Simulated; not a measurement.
For rock-salt YN, PBEsol-D3(BJ) (PAW) gives:

* **lattice parameter a**: 4.820 Å
* **bulk modulus**: 180 GPa

**Question.** What does PBE0 (PAW) give for the same quantities?

**Answer.** 
- lattice constant a: 4.883 Å (goes up by 1.3 %)
- bulk modulus: 173 GPa (decreases by 3.9 %)

For comparison: lattice constant a 4.877 Å (measured, temperature not stated, not corrected to a static lattice; as tabulated in Soto et al. (2007), arXiv:cond-mat/0703568).

Changes are worked out from the printed values.

Unless a cell is named, each level is at its own relaxed cell (PBEsol-D3(BJ) 14.00, PBE0 14.55 Å³/atom).

The program's density-functional and Hartree–Fock values are scalar-relativistic unless marked +SOC, with PAW data made under PBE.
